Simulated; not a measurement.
Zinc-blende CdTe, relaxed (plane waves) with several semilocal functionals. Each gives its own volume and its own bulk modulus:

| level | V0 (Å³/atom) | bulk modulus B0 (GPa) | ln V0 | ln B0 |
|---|---|---|---|---|
| LDA | 32.899 | 46.19 | 3.4934 | 3.8328 |
| PBEsol | 34.154 | 41.37 | 3.5309 | 3.7226 |
| PBE-D4 | 34.564 | 40.21 | 3.5428 | 3.6941 |
| PBE-D3(BJ) | 34.588 | 40.01 | 3.5435 | 3.6891 |
| r²SCAN-D4 | 34.796 | 41.82 | 3.5495 | 3.7334 |
| rVV10 | 36.275 | 37.03 | 3.5911 | 3.6117 |

### Question
Fit a straight line to ln B0 against ln V0. What does it predict for r²SCAN, whose volume is 35.249 Å³/atom?

### Answer
With x = ln V0 and y = ln B0: means 3.54187 and 3.71395; Σ(Δx Δy) = -0.01080, Σ(Δx²) = 0.004955, so the slope is -2.18. At x = 3.5624 the line gives y = 3.71395 + (-2.18) × (3.5624 − 3.54187) = 3.6692, or 39.22 GPa. The run with r²SCAN gives 40.29 GPa, +2.7 % from the line. The rows used scatter about it by up to 3.7 %, while the largest value lies 25 % above the smallest.

Measured: 43.7 GPa (measured, room temperature, not corrected to a static lattice, our sources range from 42.0 to 43.7; as tabulated in Elmahjoubi et al. (2023), arXiv:2303.01780).

The program's density-functional and Hartree–Fock values are scalar-relativistic unless marked +SOC, with PAW data made under PBE.

The program is a first-principles code.
